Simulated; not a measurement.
Rock-salt YN, treated with PBE-D4 (PAW).

Run with plane-wave cutoff 520 eV, 12×12×12 k mesh, Fermi–Dirac smearing 0.01 eV, scalar-relativistic PAW data made under PBE.

Computed at the level's own relaxed cell.

Task: Estimate the Γ–Γ gap, lattice constant a, equilibrium volume per atom, pressure derivative B′ of the bulk modulus and bulk modulus B0 that the calculation returns.

Result: 
* **Γ–Γ gap**: 3.17 eV
* **lattice constant a**: 4.869 Å
* **equilibrium volume per atom**: 14.43 Å³/atom
* **pressure derivative B′ of the bulk modulus**: 4.2
* **bulk modulus B0**: 166 GPa

Measured, for comparison: lattice constant a 4.877 Å, equilibrium volume per atom 14.5 Å³/atom (temperature not stated, no zero-point or thermal correction; as tabulated in Soto et al. (2007), arXiv:cond-mat/0703568). Computed (rounded) less measured: lattice constant a -0.2 %, equilibrium volume per atom -0.5 %. A static lattice is as a rule a little smaller and stiffer than an uncorrected measurement, which narrows the difference in the equilibrium volume per atom and would widen misses of the other sign.

Spin–orbit coupling is not included.

Cost on a shared machine: very roughly 30 core-seconds.

The program is a code for electronic structure.
